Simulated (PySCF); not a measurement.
**[BClH3]− (SMILES [BH3-]Cl): RPA@PBE/STO-6G**

Aim: the energy change on altering one bond length of [BClH3]− at RPA@PBE/STO-6G, from 2 runs. The job is set up through a Python script.

The results are computed with PySCF 2.14.0.

## 1. The molecule

The species is [BClH3]− (5 atoms), typed as a singlet with charge -1. As SMILES, `[BH3-]Cl`. Geometry: a GFN2-xTB relaxation, a rough one for these elements and not checked as a minimum.

Bond lengths: B1–Cl2 1.873 Å, B1–H3 1.208 Å, B1–H4 1.208 Å, B1–H5 1.208 Å. Angles: Cl2–B1–H3 106.7°, Cl2–B1–H4 106.7°, Cl2–B1–H5 106.7°, H3–B1–H4 112.0°, H3–B1–H5 112.2°, H4–B1–H5 112.1°.

## 2. The energy at RPA@PBE/STO-6G

job.py

```python
from pyscf import gto, dft
from pyscf.gw.rpa import RPA

mol = gto.M(
    atom='''
B      0.155695    -0.090461     0.256870
Cl    -1.598444     0.938155    -2.639891
H      2.311286    -0.481162    -0.383747
H     -0.869463    -1.986764     1.006714
H      0.000945     1.620232     1.760072
''',
    verbose=4,
    unit='bohr',
    spin=0,
    basis='sto-6g',
    max_memory=1860,
    charge=-1,
)

mf = dft.RKS(mol, xc='pbe')
mf.grids.level = 5
mf.conv_tol = 1e-10
mf.kernel()
if not mf.converged:
    mf = mf.newton().run(mf.mo_coeff, mf.mo_occ)

rpa = RPA(mf, frozen=6)
rpa.kernel()
e_exx = mf.to_hf().energy_tot(mf.make_rdm1())
e_final = e_exx + rpa.e_corr
print('E = %.10f Eh' % e_final)
```

Command:

```
$ OMP_NUM_THREADS=1 python job.py
```

Log:

```text
PySCF version 2.14.0

[INPUT] num. atoms = 5
[INPUT] num. electrons = 26
[INPUT] charge = -1
[INPUT] spin (= nelec alpha-beta = 2S) = 0
[INPUT] symmetry False subgroup None
[INPUT] Mole.unit = bohr
[INPUT] Symbol           X                Y                Z      unit          X                Y                Z       unit  Magmom
[INPUT]  1 B      0.082390245854  -0.047869899677   0.135929750169 AA    0.155695000000  -0.090461000000   0.256870000000 Bohr   0.0
[INPUT]  2 Cl    -0.845860137732   0.496450246311  -1.396970156513 AA   -1.598444000000   0.938155000000  -2.639891000000 Bohr   0.0
[INPUT]  3 H      1.223079879118  -0.254619965161  -0.203070167159 AA    2.311286000000  -0.481162000000  -0.383747000000 Bohr   0.0
[INPUT]  4 H     -0.460100005338  -1.051350232276   0.532730106714 AA   -0.869463000000  -1.986764000000   1.006714000000 Bohr   0.0
[INPUT]  5 H      0.000500072464   0.857389850803   0.931389991978 AA    0.000945000000   1.620232000000   1.760072000000 Bohr   0.0

nuclear repulsion = 42.1597446371434
number of shells = 11
number of NR pGTOs = 102
number of NR cGTOs = 17
basis = sto-6g
ecp = {}

******** <class 'pyscf.dft.rks.RKS'> ********
method = RKS
initial guess = minao
damping factor = 0
level_shift factor = 0
DIIS = <class 'pyscf.scf.diis.CDIIS'>
diis_start_cycle = 1
diis_space = 8
diis_damp = 0
SCF conv_tol = 1e-10
SCF conv_tol_grad = None
SCF max_cycles = 50
direct_scf = True
direct_scf_tol = 1e-13
XC library pyscf.dft.libxc version 7.0.0
    S. Lehtola, C. Steigemann, M. J.T. Oliveira, and M. A.L. Marques.,  SoftwareX 7, 1–5 (2018)
XC functionals = pbe
    J. P. Perdew, K. Burke, and M. Ernzerhof.,  Phys. Rev. Lett. 77, 3865 (1996)
    J. P. Perdew, K. Burke, and M. Ernzerhof.,  Phys. Rev. Lett. 78, 1396 (1997)
    J. P. Perdew, K. Burke, and M. Ernzerhof.,  Phys. Rev. Lett. 77, 3865 (1996)
    J. P. Perdew, K. Burke, and M. Ernzerhof.,  Phys. Rev. Lett. 78, 1396 (1997)
radial grids:
    Treutler-Ahlrichs [JCP 102, 346 (1995); DOI:10.1063/1.469408] (M4) radial grids

becke partition: Becke, JCP 88, 2547 (1988); DOI:10.1063/1.454033
pruning grids: <function nwchem_prune>
grids dens level: 5
symmetrized grids: False
atomic radii adjust function: <function treutler_atomic_radii_adjust>
small_rho_cutoff = 0
Set gradient conv threshold to 1e-05
Initial guess from minao.
tot grids = 156832
init E= -484.609098803743
  HOMO = -0.308176403544738  LUMO = 0.100112660667934  gap/eV = 11.11011
cycle= 1 E= -484.942420721224  delta_E= -0.333  |g|= 0.114  |ddm|= 2.31
  HOMO = 0.129666213117002  LUMO = 0.526316656934442  gap/eV = 10.79341
cycle= 2 E= -484.947130731384  delta_E= -0.00471  |g|= 0.059  |ddm|= 0.374
  HOMO = 0.113329325032341  LUMO = 0.509625879504594  gap/eV = 10.78378
cycle= 3 E= -484.948670421593  delta_E= -0.00154  |g|= 0.0101  |ddm|= 0.123
  HOMO = 0.112624124255596  LUMO = 0.511670185520099  gap/eV = 10.85860
cycle= 4 E= -484.948707116957  delta_E= -3.67e-05  |g|= 0.00191  |ddm|= 0.0195
  HOMO = 0.112851672661525  LUMO = 0.511414196747308  gap/eV = 10.84544
cycle= 5 E= -484.948708748091  delta_E= -1.63e-06  |g|= 3.12e-05  |ddm|= 0.00372
  HOMO = 0.112845507804996  LUMO = 0.511407564546406  gap/eV = 10.84543
cycle= 6 E= -484.948708748634  delta_E= -5.43e-10  |g|= 8.64e-07  |ddm|= 6.53e-05
  HOMO = 0.112845648207469  LUMO = 0.5114077586  gap/eV = 10.84543
cycle= 7 E= -484.948708748633  delta_E= 2.27e-13  |g|= 4.59e-08  |ddm|= 2.23e-06
  HOMO = 0.112845651539018  LUMO = 0.511407746624941  gap/eV = 10.84543
Extra cycle  E= -484.948708748634  delta_E= -9.09e-13  |g|= 2.18e-08  |ddm|= 1.49e-07
converged SCF energy = -484.948708748634
ETB for Cl: l = 0, exps = 0.3114636314 * 2^n , n = 0..15
ETB for Cl: l = 1, exps = 0.3114636314 * 2^n , n = 0..13
ETB for Cl: l = 2, exps = 0.3114636314 * 2^n , n = 0..11
ETB for H: l = 0, exps = 0.200224856 * 2^n , n = 0..8
ETB for B: l = 0, exps = 0.2185605 * 2^n , n = 0..12
ETB for B: l = 1, exps = 0.2185605 * 2^n , n = 0..9
ETB for B: l = 2, exps = 0.2185605 * 2^n , n = 0..7

WARN: Even tempered Gaussians are generated as DF auxbasis for  Cl H B

******** <class 'pyscf.gw.rpa.RPA'> ********
method = RPA
nocc = 7  nmo = 11
frozen orbitals = 6
mem_avail = 1721.77  mem_blk = 0.00  auxlen = 228

******** <class 'pyscf.df.df.DF'> ********
auxbasis = auxmol.basis = {'Cl': [[0, [np.float64(10206.0402737152), 1]], [0, [np.float64(5103.0201368576), 1]], [0, [np.float64(2551.5100684288), 1]], [0, [np.float64(1275.7550342144), 1]], [0, [np.float64(637.8775171072), 1]], [0, [np.float64(318.9387585536), 1]], [0, [np.float64(159.4693792768), 1]], [0, [np.float64(79.7346896384), 1]], [0, [np.float64(39.8673448192), 1]], [0, [np.float64(19.9336724096), 1]], [0, [np.float64(9.9668362048), 1]], [0, [np.float64(4.9834181024), 1]], [0, [np.float64(2.4917090512), 1]], [0, [np.float64(1.2458545256), 1]], [0, [np.float64(0.6229272628), 1]], [0, [np.float64(0.3114636314), 1]], [1, [np.float64(2551.5100684288), 1]], [1, [np.float64(1275.7550342144), 1]], [1, [np.float64(637.8775171072), 1]], [1, [np.float64(318.9387585536), 1]], [1, [np.float64(159.4693792768), 1]], [1, [np.float64(79.7346896384), 1]], [1, [np.float64(39.8673448192), 1]], [1, [np.float64(19.9336724096), 1]], [1, [np.float64(9.9668362048), 1]], [1, [np.float64(4.9834181024), 1]], [1, [np.float64(2.4917090512), 1]], [1, [np.float64(1.2458545256), 1]], [1, [np.float64(0.6229272628), 1]], [1, [np.float64(0.3114636314), 1]], [2, [np.float64(637.8775171072), 1]], [2, [np.float64(318.9387585536), 1]], [2, [np.float64(159.4693792768), 1]], [2, [np.float64(79.7346896384), 1]], [2, [np.float64(39.8673448192), 1]], [2, [np.float64(19.9336724096), 1]], [2, [np.float64(9.9668362048), 1]], [2, [np.float64(4.9834181024), 1]], [2, [np.float64(2.4917090512), 1]], [2, [np.float64(1.2458545256), 1]], [2, [np.float64(0.6229272628), 1]], [2, [np.float64(0.3114636314), 1]]], 'H': [[0, [np.float64(51.257563136), 1]], [0, [np.float64(25.628781568), 1]], [0, [np.float64(12.814390784), 1]], [0, [np.float64(6.407195392), 1]], [0, [np.float64(3.203597696), 1]], [0, [np.float64(1.601798848), 1]], [0, [np.float64(0.800899424), 1]], [0, [np.float64(0.400449712), 1]], [0, [np.float64(0.200224856), 1]]], 'B': [[0, [np.float64(895.223808), 1]], [0, [np.float64(447.611904), 1]], [0, [np.float64(223.805952), 1]], [0, [np.float64(111.902976), 1]], [0, [np.float64(55.951488), 1]], [0, [np.float64(27.975744), 1]], [0, [np.float64(13.987872), 1]], [0, [np.float64(6.993936), 1]], [0, [np.float64(3.496968), 1]], [0, [np.float64(1.748484), 1]], [0, [np.float64(0.874242), 1]], [0, [np.float64(0.437121), 1]], [0, [np.float64(0.2185605), 1]], [1, [np.float64(111.902976), 1]], [1, [np.float64(55.951488), 1]], [1, [np.float64(27.975744), 1]], [1, [np.float64(13.987872), 1]], [1, [np.float64(6.993936), 1]], [1, [np.float64(3.496968), 1]], [1, [np.float64(1.748484), 1]], [1, [np.float64(0.874242), 1]], [1, [np.float64(0.437121), 1]], [1, [np.float64(0.2185605), 1]], [2, [np.float64(27.975744), 1]], [2, [np.float64(13.987872), 1]], [2, [np.float64(6.993936), 1]], [2, [np.float64(3.496968), 1]], [2, [np.float64(1.748484), 1]], [2, [np.float64(0.874242), 1]], [2, [np.float64(0.437121), 1]], [2, [np.float64(0.2185605), 1]]]}
Lowest orbital energy difference:  3.9856e-01
E(RPA) = -484.426647592555  E_corr = -0.106695137400617  E_hf = -484.319952455155
E = -484.4262085057 Eh
```

Wall time 2.5 s (1 thread of Intel Xeon Platinum 8488C (Sapphire Rapids), shared host); peak memory 0.19 GiB.

## 3. The distorted shape

input.py

```python
from pyscf import gto, dft
from pyscf.gw.rpa import RPA

mol = gto.Mole()
mol.atom = '''
B      1.385882     2.185098    -0.642940
Cl    -0.368257     3.213714    -3.539701
H      3.541473     1.794397    -1.283557
H     -0.869463    -1.986764     1.006714
H      1.231132     3.895791     0.860262
'''
mol.unit = 'bohr'
mol.basis = 'sto-6g'
mol.max_memory = 1860
mol.charge = -1
mol.verbose = 4
mol.build()

mf = dft.RKS(mol, xc='pbe')
mf.conv_tol = 1e-10
mf.grids.level = 5
mf.kernel()
if not mf.converged:
    mf = mf.newton().run(mf.mo_coeff, mf.mo_occ)

rpa = RPA(mf, frozen=6)
rpa.kernel()
e_exx = mf.to_hf().energy_tot(mf.make_rdm1())
e_tot = e_exx + rpa.e_corr
print(f'total energy: {e_tot:.8f} hartree')
```

Command:

```
$ OMP_NUM_THREADS=1 python input.py
```

Log:

```text
PySCF version 2.14.0

[INPUT] num. atoms = 5
[INPUT] num. electrons = 26
[INPUT] charge = -1
[INPUT] spin (= nelec alpha-beta = 2S) = 0
[INPUT] symmetry False subgroup None
[INPUT] Mole.unit = bohr
[INPUT] Symbol           X                Y                Z      unit          X                Y                Z       unit  Magmom
[INPUT]  1 B      0.733377171424   1.156304065227  -0.340229195989 AA    1.385882000000   2.185098000000  -0.642940000000 Bohr   0.0
[INPUT]  2 Cl    -0.194873212162   1.700624211215  -1.873129102671 AA   -0.368257000000   3.213714000000  -3.539701000000 Bohr   0.0
[INPUT]  3 H      1.874066804688   0.949553999743  -0.679229113317 AA    3.541473000000   1.794397000000  -1.283557000000 Bohr   0.0
[INPUT]  4 H     -0.460100005338  -1.051350232276   0.532730106714 AA   -0.869463000000  -1.986764000000   1.006714000000 Bohr   0.0
[INPUT]  5 H      0.651486998034   2.061563815707   0.455231045820 AA    1.231132000000   3.895791000000   0.860262000000 Bohr   0.0

nuclear repulsion = 39.6180355643872
number of shells = 11
number of NR pGTOs = 102
number of NR cGTOs = 17
basis = sto-6g
ecp = {}

******** <class 'pyscf.dft.rks.RKS'> ********
method = RKS
initial guess = minao
damping factor = 0
level_shift factor = 0
DIIS = <class 'pyscf.scf.diis.CDIIS'>
diis_start_cycle = 1
diis_space = 8
diis_damp = 0
SCF conv_tol = 1e-10
SCF conv_tol_grad = None
SCF max_cycles = 50
direct_scf = True
direct_scf_tol = 1e-13
XC library pyscf.dft.libxc version 7.0.0
    S. Lehtola, C. Steigemann, M. J.T. Oliveira, and M. A.L. Marques.,  SoftwareX 7, 1–5 (2018)
XC functionals = pbe
    J. P. Perdew, K. Burke, and M. Ernzerhof.,  Phys. Rev. Lett. 77, 3865 (1996)
    J. P. Perdew, K. Burke, and M. Ernzerhof.,  Phys. Rev. Lett. 78, 1396 (1997)
    J. P. Perdew, K. Burke, and M. Ernzerhof.,  Phys. Rev. Lett. 77, 3865 (1996)
    J. P. Perdew, K. Burke, and M. Ernzerhof.,  Phys. Rev. Lett. 78, 1396 (1997)
radial grids:
    Treutler-Ahlrichs [JCP 102, 346 (1995); DOI:10.1063/1.469408] (M4) radial grids

becke partition: Becke, JCP 88, 2547 (1988); DOI:10.1063/1.454033
pruning grids: <function nwchem_prune>
grids dens level: 5
symmetrized grids: False
atomic radii adjust function: <function treutler_atomic_radii_adjust>
small_rho_cutoff = 0
Set gradient conv threshold to 1e-05
[... 1 set-up line as earlier in the session ...]
tot grids = 156832
init E= -484.430339178957
  HOMO = -0.176956037204941  LUMO = -0.0732623007285479  gap/eV = 2.82165
cycle= 1 E= -484.707776911568  delta_E= -0.277  |g|= 0.257  |ddm|= 2.39
  HOMO = 0.141969015094952  LUMO = 0.337807537407402  gap/eV = 5.32904
cycle= 2 E= -484.045726733578  delta_E= 0.662  |g|= 0.696  |ddm|= 2.48
  HOMO = 0.170275511071497  LUMO = 0.294956539646832  gap/eV = 3.39274
cycle= 3 E= -484.684410299924  delta_E= -0.639  |g|= 0.283  |ddm|=  2.6
  HOMO = 0.183427309014021  LUMO = 0.295617443432233  gap/eV = 3.05285
cycle= 4 E= -484.710679708315  delta_E= -0.0263  |g|= 0.246  |ddm|= 0.212
  HOMO = 0.12301126395082  LUMO = 0.290554809835785  gap/eV = 4.55909
cycle= 5 E= -484.628834009669  delta_E= 0.0818  |g|= 0.296  |ddm|= 0.559
  HOMO = 0.121116162887788  LUMO = 0.291045945744069  gap/eV = 4.62402
cycle= 6 E= -484.626647504998  delta_E= 0.00219  |g|= 0.296  |ddm|= 0.0131
  HOMO = 0.139438594952508  LUMO = 0.288027655576432  gap/eV = 4.04331
cycle= 7 E= -484.649733008198  delta_E= -0.0231  |g|= 0.289  |ddm|= 0.137
  HOMO = 0.152881783191982  LUMO = 0.279792838200497  gap/eV = 3.45343
cycle= 8 E= -484.680572027651  delta_E= -0.0308  |g|= 0.267  |ddm|= 0.185
  HOMO = 0.170860463218936  LUMO = 0.2694937634915  gap/eV = 2.68395
cycle= 9 E= -484.737944936635  delta_E= -0.0574  |g|= 0.146  |ddm|= 0.446
  HOMO = 0.174364767612581  LUMO = 0.268191399968855  gap/eV = 2.55315
cycle= 10 E= -484.747756070067  delta_E= -0.00981  |g|= 0.0881  |ddm|= 0.136
  HOMO = 0.177772337942731  LUMO = 0.266890511891023  gap/eV = 2.42503
cycle= 11 E= -484.752816337306  delta_E= -0.00506  |g|= 0.00147  |ddm|= 0.18
  HOMO = 0.178072033543779  LUMO = 0.267058441341156  gap/eV = 2.42144
cycle= 12 E= -484.752815187602  delta_E= 1.15e-06  |g|= 0.00209  |ddm|= 0.00742
  HOMO = 0.177999043550367  LUMO = 0.267055607802271  gap/eV = 2.42335
cycle= 13 E= -484.752817748462  delta_E= -2.56e-06  |g|= 0.000392  |ddm|= 0.00335
  HOMO = 0.177983619620509  LUMO = 0.267054196227015  gap/eV = 2.42373
cycle= 14 E= -484.752817840774  delta_E= -9.23e-08  |g|= 5.36e-05  |ddm|= 0.000672
  HOMO = 0.177980924714891  LUMO = 0.267054013302638  gap/eV = 2.42380
cycle= 15 E= -484.752817842501  delta_E= -1.73e-09  |g|= 6.61e-06  |ddm|= 0.000119
  HOMO = 0.177981218374453  LUMO = 0.267054051774072  gap/eV = 2.42380
cycle= 16 E= -484.752817842527  delta_E= -2.59e-11  |g|= 4.07e-07  |ddm|= 1.24e-05
  HOMO = 0.177981338718463  LUMO = 0.267054031500457  gap/eV = 2.42379
Extra cycle  E= -484.752817842523  delta_E= 4.55e-12  |g|= 2.98e-06  |ddm|= 6.58e-06
converged SCF energy = -484.752817842523
ETB for B: l = 0, exps = 0.2185605 * 2^n , n = 0..12
ETB for B: l = 1, exps = 0.2185605 * 2^n , n = 0..9
ETB for B: l = 2, exps = 0.2185605 * 2^n , n = 0..7
ETB for Cl: l = 0, exps = 0.3114636314 * 2^n , n = 0..15
ETB for Cl: l = 1, exps = 0.3114636314 * 2^n , n = 0..13
ETB for Cl: l = 2, exps = 0.3114636314 * 2^n , n = 0..11
ETB for H: l = 0, exps = 0.200224856 * 2^n , n = 0..8

WARN: Even tempered Gaussians are generated as DF auxbasis for  B Cl H

******** <class 'pyscf.gw.rpa.RPA'> ********
method = RPA
nocc = 7  nmo = 11
frozen orbitals = 6
mem_avail = 1720.32  mem_blk = 0.00  auxlen = 228

******** <class 'pyscf.df.df.DF'> ********
auxbasis = auxmol.basis = {'B': [[0, [np.float64(895.223808), 1]], [0, [np.float64(447.611904), 1]], [0, [np.float64(223.805952), 1]], [0, [np.float64(111.902976), 1]], [0, [np.float64(55.951488), 1]], [0, [np.float64(27.975744), 1]], [0, [np.float64(13.987872), 1]], [0, [np.float64(6.993936), 1]], [0, [np.float64(3.496968), 1]], [0, [np.float64(1.748484), 1]], [0, [np.float64(0.874242), 1]], [0, [np.float64(0.437121), 1]], [0, [np.float64(0.2185605), 1]], [1, [np.float64(111.902976), 1]], [1, [np.float64(55.951488), 1]], [1, [np.float64(27.975744), 1]], [1, [np.float64(13.987872), 1]], [1, [np.float64(6.993936), 1]], [1, [np.float64(3.496968), 1]], [1, [np.float64(1.748484), 1]], [1, [np.float64(0.874242), 1]], [1, [np.float64(0.437121), 1]], [1, [np.float64(0.2185605), 1]], [2, [np.float64(27.975744), 1]], [2, [np.float64(13.987872), 1]], [2, [np.float64(6.993936), 1]], [2, [np.float64(3.496968), 1]], [2, [np.float64(1.748484), 1]], [2, [np.float64(0.874242), 1]], [2, [np.float64(0.437121), 1]], [2, [np.float64(0.2185605), 1]]], 'Cl': [[0, [np.float64(10206.0402737152), 1]], [0, [np.float64(5103.0201368576), 1]], [0, [np.float64(2551.5100684288), 1]], [0, [np.float64(1275.7550342144), 1]], [0, [np.float64(637.8775171072), 1]], [0, [np.float64(318.9387585536), 1]], [0, [np.float64(159.4693792768), 1]], [0, [np.float64(79.7346896384), 1]], [0, [np.float64(39.8673448192), 1]], [0, [np.float64(19.9336724096), 1]], [0, [np.float64(9.9668362048), 1]], [0, [np.float64(4.9834181024), 1]], [0, [np.float64(2.4917090512), 1]], [0, [np.float64(1.2458545256), 1]], [0, [np.float64(0.6229272628), 1]], [0, [np.float64(0.3114636314), 1]], [1, [np.float64(2551.5100684288), 1]], [1, [np.float64(1275.7550342144), 1]], [1, [np.float64(637.8775171072), 1]], [1, [np.float64(318.9387585536), 1]], [1, [np.float64(159.4693792768), 1]], [1, [np.float64(79.7346896384), 1]], [1, [np.float64(39.8673448192), 1]], [1, [np.float64(19.9336724096), 1]], [1, [np.float64(9.9668362048), 1]], [1, [np.float64(4.9834181024), 1]], [1, [np.float64(2.4917090512), 1]], [1, [np.float64(1.2458545256), 1]], [1, [np.float64(0.6229272628), 1]], [1, [np.float64(0.3114636314), 1]], [2, [np.float64(637.8775171072), 1]], [2, [np.float64(318.9387585536), 1]], [2, [np.float64(159.4693792768), 1]], [2, [np.float64(79.7346896384), 1]], [2, [np.float64(39.8673448192), 1]], [2, [np.float64(19.9336724096), 1]], [2, [np.float64(9.9668362048), 1]], [2, [np.float64(4.9834181024), 1]], [2, [np.float64(2.4917090512), 1]], [2, [np.float64(1.2458545256), 1]], [2, [np.float64(0.6229272628), 1]], [2, [np.float64(0.3114636314), 1]]], 'H': [[0, [np.float64(51.257563136), 1]], [0, [np.float64(25.628781568), 1]], [0, [np.float64(12.814390784), 1]], [0, [np.float64(6.407195392), 1]], [0, [np.float64(3.203597696), 1]], [0, [np.float64(1.601798848), 1]], [0, [np.float64(0.800899424), 1]], [0, [np.float64(0.400449712), 1]], [0, [np.float64(0.200224856), 1]]]}
Lowest orbital energy difference:  8.9073e-02
E(RPA) = -484.233653651484  E_corr = -0.196072543723154  E_hf = -484.037581107761
total energy: -484.23377682 hartree
```

Run time: 4.2 s. Hardware: 1 thread of Intel Xeon Platinum 8488C (Sapphire Rapids), shared host; peak memory 0.19 GiB.

## 4. Summary of results

At RPA@PBE/STO-6G, 6 core orbitals frozen:

| quantity | value |
| --- | --- |
| first shape: total energy | -484.42621 Eh |
| first shape: HOMO energy (PBE Kohn–Sham orbitals) | 3.07 eV |
| first shape: LUMO energy (PBE Kohn–Sham orbitals) | 13.92 eV |
| first shape: HOMO–LUMO gap (PBE Kohn–Sham orbitals) | 10.85 eV |
| first shape: RPA correlation energy (valence) | -106.7 mEh |
| distorted shape: total energy | -484.23378 Eh |
| distorted shape: HOMO energy (PBE Kohn–Sham orbitals) | 4.84 eV |
| distorted shape: LUMO energy (PBE Kohn–Sham orbitals) | 7.27 eV |
| distorted shape: HOMO–LUMO gap (PBE Kohn–Sham orbitals) | 2.42 eV |
| distorted shape: RPA correlation energy (valence) | -196.1 mEh |
| energy change with the B1–H4 bond stretched from 1.208 to 2.657 Å | 5.236 eV |

What this shows: One bond (distorted shape) is far stretched, which a spin-restricted single reference describes badly; a broken-symmetry solution may lie lower. With the B1–H4 bond stretched from 1.208 to 2.657 Å the energy rises by 5.24 eV (121 kcal/mol). The first shape isn't relaxed at this level, so the change isn't measured from a minimum. A restricted reference can't describe the breaking bond well at this length. The HOMO of this anion lies above zero, so its frontier levels hang on the basis. The HOMO (first shape) lies at positive energy, 3.07 eV, as semi-local functionals often give for anions: the electron is unbound at this level or held by a compact basis; values depend on the basis. The HOMO (distorted shape) lies at positive energy, 4.84 eV, as semi-local functionals often give for anions: the electron is unbound at this level or held by a compact basis; values depend on the basis.
